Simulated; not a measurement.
Species: Si$_{2}$, charge 0, triplet. Si2 (SMILES [Si]=[Si], triplet).
B3LYP-D3(BJ)/def2-TZVP minimum from the program:
```xyz
2

Si     0.0000     0.0000    -1.1339
Si     0.0000     0.0000     1.1339
```
Charge 0, spin multiplicity 3.

Property: enthalpy of formation at 298 K (by atomisation, with harmonic B3LYP-D3(BJ) thermal terms and the atoms' measured values of the G2/97 table; no spin-orbit terms), in kcal/mol. UHF or UKS for unpaired electrons; spin-orbit terms are left out. CBS(X,Y): correlation extrapolated as X^-3, Hartree-Fock from the larger set (Q,5: extrapolated as (X+1)exp(-9√X)). A bracket is a step between two methods taken in the basis named. Functionals run without relativity, which enters their misses. Double hybrids freeze cores in their MP2 part. 'core' is core correlation in cc-pwCVTZ (1s frozen past Ne), 'X2C' scalar relativity in cc-pVTZ-DK, both at CCSD(T).

Measured: 139.9 kcal/mol, 585.3 kJ/mol (G2/97 table in ASE (Curtiss et al.)); atomic spin-orbit terms, which the calculations lack, would raise the computed values.

### Question
How far off this value is PBE/def2-TZVPD, in which direction, and which of these levels come nearer: PBE0/def2-TZVPD, wB97M-V/def2-TZVPD, B2PLYP/def2-TZVPD, CCSD(T)/CBS(cc-pV(Q+d)Z,cc-pV(5+d)Z) + core + X2C?

### Answer
PBE gives 132.8 kcal/mol, 7.1 kcal/mol below it. Errors of the others: PBE0/def2-TZVPD -2.8; wB97M-V/def2-TZVPD -3.5; B2PLYP/def2-TZVPD 1.0; CCSD(T)/CBS(cc-pV(Q+d)Z,cc-pV(5+d)Z) + core + X2C -1.2; CCSD(T)/CBS(cc-pV(Q+d)Z,cc-pV(5+d)Z) + [CCSDT(Q) - CCSD(T)]/cc-pV(Q+d)Z + [CCSDTQ - CCSDT(Q)]/cc-pV(D+d)Z + core + X2C -2.0 kcal/mol. Nearer than PBE: PBE0/def2-TZVPD, wB97M-V/def2-TZVPD, B2PLYP/def2-TZVPD, CCSD(T)/CBS(cc-pV(Q+d)Z,cc-pV(5+d)Z) + core + X2C, CCSD(T)/CBS(cc-pV(Q+d)Z,cc-pV(5+d)Z) + [CCSDT(Q) - CCSD(T)]/cc-pV(Q+d)Z + [CCSDTQ - CCSDT(Q)]/cc-pV(D+d)Z + core + X2C.
